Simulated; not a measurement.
Results of revPBE (PAW) for chalcopyrite AgGaS2.

Settings: plane-wave cutoff 520 eV, 8×8×8 k mesh, Fermi–Dirac smearing 0.01 eV, no spin polarisation, scalar-relativistic PAW data made under PBE.

Shape and atoms are relaxed at each volume.

The direct gap at Γ against volume; x = 100 ln(V/22.818 Å³). One gap is withheld.

```csv
V (Å³/atom),x,gap (eV)
21.905,-4.08,?
22.361,-2.02,1.010
22.818,0.00,0.956
23.274,1.98,0.906
23.730,3.92,0.859
```

Problem. Fit a straight line to the rows shown, give the volume deformation potential and predict the withheld gap.

Solution. Means of the 4 rows: x̄ = 0.970, ȳ = 0.9327 eV. Σ(x − x̄)(y − ȳ) = -0.4981 and Σ(x − x̄)² = 19.604, so the slope is -0.0254 eV per unit of x, and dE_g/d ln V = -2.5 eV. At x = -4.08: 0.9327 + (-0.0254) × (-4.08 − (0.970)) = 1.061 eV. The run gives 1.067 eV, 0.006 eV above the line, as the curve bends the same way over all rows.

Measured, for comparison: band gap 2.73 eV (temperature not stated, not corrected to a static lattice, direct or pseudo-direct at Γ; as tabulated in Ghosh et al. (2024), arXiv:2401.16805).

Spin–orbit coupling is not included.

Note: the bulk modulus comes from volumes at which shape and atoms were relaxed.
